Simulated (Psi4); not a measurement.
# SCAN/cc-pVQZ (density fitting, sweep point 5) run of SO2 (sulfur dioxide)

Aim: the energy change on altering one bond length of SO2 (sulfur dioxide) at SCAN/cc-pVQZ (density fitting, sweep point 5), from 2 runs. 

Program for the calculation: Psi4 1.11.

**Experimental background.**

In its ground state SO$_2$ is a bent molecule with two equivalent, short S–O bonds of multiple-bond character, whose motions are a symmetric stretch $\nu_1$, a bend $\nu_2$ and an antisymmetric stretch $\nu_3$.

For the ground state, FTIR absorption of 1000 µL/L SO$_2$ in SF$_6$ at about atmospheric pressure has its characteristic peak at $1360$ cm$^{-1}$ [2]. The source calls this the symmetrical stretch [2], but the position is that of $\nu_3$; $\nu_1$ lies well below it. The monomer in its stable site in solid argon at 10 K has $\nu_3$ at $1355.0$ cm$^{-1}$ [3], and the small difference may come from the matrix.

Most of the values here are for the excited $\tilde{C}\,^1B_2$ state. Its 0–0 origin, from rotationally resolved UV spectra of earlier work, is $42573.450 \pm 0.004$ cm$^{-1}$ (uncertainties for this state are $2\sigma$) [1]. This origin includes the change in zero-point energy, which puts it roughly 700 cm$^{-1}$ below the difference between the potential minima. The same earlier work gives $\nu_2 = 377.483 \pm 0.004$ cm$^{-1}$, and a Coriolis-deperturbed fit based on earlier data gives $\nu_1 = 960.047 \pm 0.019$ cm$^{-1}$ [1].

IR-UV double resonance fluorescence in a supersonic jet places the $\nu_3$ fundamental at $212.576 \pm 0.006$ cm$^{-1}$ and the deperturbed levels $(0,0,3)$ and $(0,0,5)$ at $890.943 \pm 0.011$ and $1595.795 \pm 0.013$ cm$^{-1}$ [1]. The step from one to three quanta is thus 678 cm$^{-1}$, more than three times the fundamental, so no harmonic ladder describes this mode. Combination levels include $(0,1,1)$ at $582.196 \pm 0.010$ cm$^{-1}$, also deperturbed, and $(1,0,1)$ at $1261.311 \pm 0.007$ cm$^{-1}$ [1].

The effective rotational constants of the $\tilde{C}$ zero-point level, again from earlier work, are $A = 1.15050 \pm 0.00009$, $B = 0.34751 \pm 0.00005$ and $C = 0.26537 \pm 0.00004$ cm$^{-1}$ [1]. With one quantum of $\nu_3$ they become $1.1474 \pm 0.0016$, $0.3444 \pm 0.0005$ and $0.2614 \pm 0.0004$ cm$^{-1}$ [1].

In the absorption band between 190 and 220 nm, trace SO$_2$ in SF$_6$ has a peak at $205.79$ nm, located from the common zero of first-derivative spectra taken with an excimer lamp [4]. It is a single vibronic feature and not a vertical excitation energy.

Double ionisation of an effusive jet by $40.81$ eV photons, followed by electron and ion coincidences, yields O$_2^+$ + S$^+$ with an onset at about $35.3$ eV and peak intensity at about $36.2$ eV [5]. The channel arises from dication states in the region of $^3B_1$, $^1B_1$ and $^1B_2$, and its onset is well above the thermodynamic threshold for ground-state products [5].

Sources

[1] "Observation of b$_2$ symmetry vibrational levels of the SO$_2$ $\tilde{\mbox{C}}$ $^1$B$_2$ state: Vibrational level staggering, Coriolis interactions, and rotation-vibration constants" (2016, arXiv:1604.06817)
[2] "Electrochemical and Infrared Absorption Spectroscopy Detection of SF6 Decomposition Products" (2017, doi:10.3390/s17112627)
[3] "Structure and IR Spectroscopic Properties of HNCO Complexes with SO2 Isolated in Solid Argon" (2021, doi:10.3390/molecules26216441)
[4] "Application of Excimer Lamp in Quantitative Detection of SF6 Decomposition Component SO2" (2021, doi:10.3390/s21248165)
[5] "Abiotic molecular oxygen production -- ionic pathway from sulphur dioxide" (2021, arXiv:2108.12672)

This is context; the session makes no direct comparison.

### Step 1. The molecule

SO2: 3 atoms, total charge 0, spin state singlet. SMILES: `O=S=O`. The shape is that of a GFN2-xTB optimisation.

Bond lengths: O1–S2 1.434 Å, S2–O3 1.434 Å. Angles: O1–S2–O3 116.4°.

### Step 2. A single-point energy at SCAN/cc-pVQZ (density fitting, sweep point 5)

o2s.in

```
memory 1600 mb

molecule molecule1 {
  0 1
  O     -0.970250     0.629650    -0.459050
  S      0.280030     0.371410     0.194090
  O      0.690220    -1.001060     0.264960
  symmetry c1
}

set {
  puream               true
  scf_type             df
  dft_radial_points    99
  dft_spherical_points 590
}

energy_value = energy('scan/cc-pVQZ')
print_variables()
```

Started as:

```sh
$ psi4 -n 1 o2s.in o2s.out
```

o2s.out:

```text
[...]
  Running in c1 symmetry.
[...]
  Nuclear repulsion =  108.356578885425023
[...]
  Multiplicity = 1
[...]
  Nalpha       = 16
  Nbeta        = 16
[...]
    Number of basis functions: 169
[...]
   @DF-RKS iter   1:  -548.41404888467991    2.46284e-01   5.41958e-03 ADIIS/DIIS
[...]
   @DF-RKS iter   9:  -548.70265812204968   -1.17876e-08   1.65297e-07 DIIS
[...]
    Orbital Energies [Eh]
    ---------------------
    Doubly Occupied:
       1A    -88.731386     2A    -19.001178     3A    -19.001158
       4A     -8.022521     5A     -5.970075     6A     -5.967227
       7A     -5.963140     8A     -1.115205     9A     -1.022386
      10A     -0.605541    11A     -0.469721    12A     -0.461713
      13A     -0.460971    14A     -0.353040    15A     -0.327740
      16A     -0.309115
[...]
  @DF-RKS Final Energy:  -548.70265812204968
   => Energetics <=
    Nuclear Repulsion Energy =            108.3565788854250229
    One-Electron Energy =                -971.1468898992327468
    Two-Electron Energy =                 356.9766058876026591
    DFT Exchange-Correlation Energy =     -42.8889529958446971
    Empirical Dispersion Energy =           0.0000000000000000
    VV10 Nonlocal Energy =                  0.0000000000000000
    Total Energy =                       -548.7026581220496837
[...]
 Multipole Moments:
 ------------------------------------------------------------------------------------
     Multipole            Electronic (a.u.)      Nuclear  (a.u.)        Total (a.u.)
 ------------------------------------------------------------------------------------
 L = 1.  Multiply by 2.5417464519 to convert [e a0] to [Debye]
 Dipole X            :          0.4489695            0.0042658            0.4532353
 Dipole Y            :          0.4948941            0.0046990            0.4995930
 Dipole Z            :         -0.0000000            0.0000000           -0.0000000
 Magnitude           :                                                    0.6745483
[...]
```

It took 18 s on 1 thread of Intel Xeon 6975P-C (Granite Rapids), shared host; peak memory 1.2 GiB.

### Step 3. The distorted shape, same level

input.inp

```
memory 1.6 GB

molecule m {
  0 1
  O     -1.175342     1.315874    -0.494484
  S      0.074938     1.057634     0.158656
  O      0.690220    -1.001060     0.264960
  symmetry c1
}

set {
  basis                cc-pVQZ
  puream               true
  scf_type             df
  dft_radial_points    99
  dft_spherical_points 590
}

E, wfn = energy('scan', return_wfn=True)
```

Started as:

```sh
$ psi4 -i input.inp -o input.out -n 1
```

input.out:

```text
[...]
  Running in c1 symmetry.
[...]
  Nuclear repulsion =   89.750320320772587
[...]
  Multiplicity = 1
[...]
  Nalpha       = 16
  Nbeta        = 16
[...]
    Number of basis functions: 169
[...]
   @DF-RKS iter   1:  -547.83126789250855    2.06322e-01   7.12448e-03 ADIIS/DIIS
[...]
   @DF-RKS iter  14:  -548.53997424344618   -1.24207e-08   1.07753e-07 DIIS
[...]
    Orbital Energies [Eh]
    ---------------------
    Doubly Occupied:
       1A    -88.747986     2A    -19.058648     3A    -18.991681
       4A     -8.041200     5A     -5.986112     6A     -5.985954
       7A     -5.983867     8A     -1.117288     9A     -0.857268
      10A     -0.667550    11A     -0.468901    12A     -0.465247
      13A     -0.460128    14A     -0.304316    15A     -0.281551
      16A     -0.255994
[...]
  @DF-RKS Final Energy:  -548.53997424344618
   => Energetics <=
    Nuclear Repulsion Energy =             89.7503203207725875
    One-Electron Energy =                -934.0094183582772303
    Two-Electron Energy =                 338.3082147436903711
    DFT Exchange-Correlation Energy =     -42.5890909496319807
    Empirical Dispersion Energy =           0.0000000000000000
    VV10 Nonlocal Energy =                  0.0000000000000000
    Total Energy =                       -548.5399742434461814
[...]
 Multipole Moments:
 ------------------------------------------------------------------------------------
     Multipole            Electronic (a.u.)      Nuclear  (a.u.)        Total (a.u.)
 ------------------------------------------------------------------------------------
 L = 1.  Multiply by 2.5417464519 to convert [e a0] to [Debye]
 Dipole X            :          0.0499385            0.0034388            0.0533773
 Dipole Y            :          1.2201232            0.0075930            1.2277162
 Dipole Z            :         -0.0000000           -0.0000000           -0.0000000
 Magnitude           :                                                    1.2288760
[...]
```

Wall time 24 s (1 thread of Intel Xeon 6975P-C (Granite Rapids), shared host); peak memory 1.1 GiB.

### Step 4. Results

Level: SCAN/cc-pVQZ (density fitting, sweep point 5).

| quantity | value |
| --- | --- |
| first shape: total energy | -548.70266 Eh |
| first shape: dipole moment | 1.71 D |
| first shape: HOMO energy | -8.41 eV |
| first shape: LUMO energy | -4.42 eV |
| first shape: HOMO–LUMO gap | 3.99 eV |
| distorted shape: total energy | -548.53997 Eh |
| distorted shape: dipole moment | 3.12 D |
| distorted shape: HOMO energy | -6.97 eV |
| distorted shape: LUMO energy | -6.21 eV |
| distorted shape: HOMO–LUMO gap | 0.76 eV |
| energy change with the S2–O3 bond stretched from 1.434 to 2.151 Å | 4.427 eV |

**Reading.** With the S2–O3 bond stretched from 1.434 to 2.151 Å the energy rises by 4.43 eV (427 kJ/mol). The first shape isn't relaxed at this level, so the change isn't measured from a minimum. A restricted reference can't describe the breaking bond well at this length.
